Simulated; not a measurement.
## Chalcopyrite AgGaSe₂

Method: PBE (plane waves, PAW).

Run with plane-wave cutoff 520 eV, 8×8×8 k mesh, Fermi–Dirac smearing 0.01 eV, no spin polarisation, scalar-relativistic PAW data made under PBE.

Cell (relaxed at this level):

```cif
data_Ag2Ga2Se4
_chemical_formula_sum 'Ga2 Ag2 Se4'
_space_group_name_H-M_alt 'P 1'
_space_group_IT_number 1
_cell_length_a 7.07026
_cell_length_b 7.07026
_cell_length_c 7.07026
_cell_angle_alpha 129.369
_cell_angle_beta 129.369
_cell_angle_gamma 74.418
loop_
_space_group_symop_operation_xyz
  'x, y, z'
loop_
_atom_site_label
_atom_site_type_symbol
_atom_site_fract_x
_atom_site_fract_y
_atom_site_fract_z
_atom_site_occupancy
Ga1 Ga 0.50000 0.50000 0.00000 1
Ga2 Ga 0.25000 0.75000 0.50000 1
Ag1 Ag 0.00000 0.00000 0.00000 1
Ag2 Ag 0.75000 0.25000 0.50000 1
Se1 Se 0.87500 0.84642 0.47142 1
Se2 Se 0.15358 0.62500 0.02858 1
Se3 Se 0.37500 0.40358 0.52858 1
Se4 Se 0.59642 0.12500 0.97142 1
```

bulk modulus: 50.3 GPa
band gap: 0.21 eV
pressure derivative B′ of the bulk modulus: 4.9

Measured, for comparison: band gap 1.83 eV (temperature not stated, no zero-point or thermal correction, direct or pseudo-direct at Γ; as tabulated in Ghosh et al. (2024), arXiv:2401.16805).

Note: the bulk modulus comes from volumes at which shape and atoms were relaxed.

Spin–orbit coupling is not included.

Static lattice: no zero-point or thermal effects.
